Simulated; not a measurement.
**Zinc-blende CuCl**

Computed with r²SCAN (PAW).

Numerical settings: plane-wave cutoff 560 eV, 12×12×12 k mesh, Fermi–Dirac smearing 0.01 eV, no spin polarisation, scalar-relativistic PAW data made under PBE.

Cell (relaxed at this level):

```cif
data_Cl4Cu4
_chemical_formula_sum 'Cu4 Cl4'
_space_group_name_H-M_alt 'F-43m'
_space_group_IT_number 216
_space_group_name_Hall 'F -4 2 3'
_cell_length_a 5.35718
_cell_length_b 5.35718
_cell_length_c 5.35718
_cell_angle_alpha 90.000
_cell_angle_beta 90.000
_cell_angle_gamma 90.000
loop_
_atom_site_label
_atom_site_type_symbol
_atom_site_symmetry_multiplicity
_atom_site_Wyckoff_symbol
_atom_site_fract_x
_atom_site_fract_y
_atom_site_fract_z
_atom_site_occupancy
Cu1 Cu 4 a 0.00000 0.00000 0.00000 1
Cl1 Cl 4 d 0.75000 0.75000 0.75000 1
```
(The calculation used a cell of 2 atoms; values per cell refer to that cell.)

| Property | Result |
|---|---|
| bulk modulus B0 | 56.9 GPa |
| band gap | 0.97 eV (direct) |
| pressure derivative B′ of the bulk modulus | 5.1 |

Measured, for comparison: band gap 3.39 eV (2 K, zero-point motion not removed; as tabulated in arXiv:1206.3780); bulk modulus 38.1 GPa (temperature not stated, no zero-point or thermal correction; as tabulated in Gopakumar et al. (2017), arXiv:1612.07068). Computed (rounded) less measured: band gap -2.42 eV, bulk modulus +49 %.

The program is a code for electronic structure.
